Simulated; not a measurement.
ZnF₂ (rutile, P4_2/mnm) is relaxed with PBE (plane waves, PAW). What lattice parameters of the conventional cell result?

a = 4.801 Å, c = 3.175 Å.

Give the free coordinates with the occupied sites.

In one choice of origin and axes:

```json
[
 {"atom": "Zn", "site": "2a", "symmetry": "m.mm", "x": "0.0000", "y": "0.0000", "z": "0.0000"},
 {"atom": "F", "site": "4f", "symmetry": "m.2m", "x": "0.3044", "y": "0.3044", "z": "0.0000"}
]
```

Is it a metal or does it have a gap at this level?

A gap of 3.52 eV.

Measured, for comparison: gap (eV) 7.50 [temperature not stated; as given in Dominik Kurzydłowski, Anna Oleksiak, Sharad Babu Pillai et al., Inorganic Chemistry (2020), arXiv:1912.01850] against 3.52; a (Å) 4.704 [room temperature; as given in Dominik Kurzydłowski, Anna Oleksiak, Sharad Babu Pillai et al., Inorganic Chemistry (2020), arXiv:1912.01850] against 4.801; c (Å) 3.134 [room temperature; as given in Dominik Kurzydłowski, Anna Oleksiak, Sharad Babu Pillai et al., Inorganic Chemistry (2020), arXiv:1912.01850] against 3.175. The calculation is for a static lattice.

Symmetry was held in the PBE relaxation.

Potentials: the later of the program's two PAW sets.
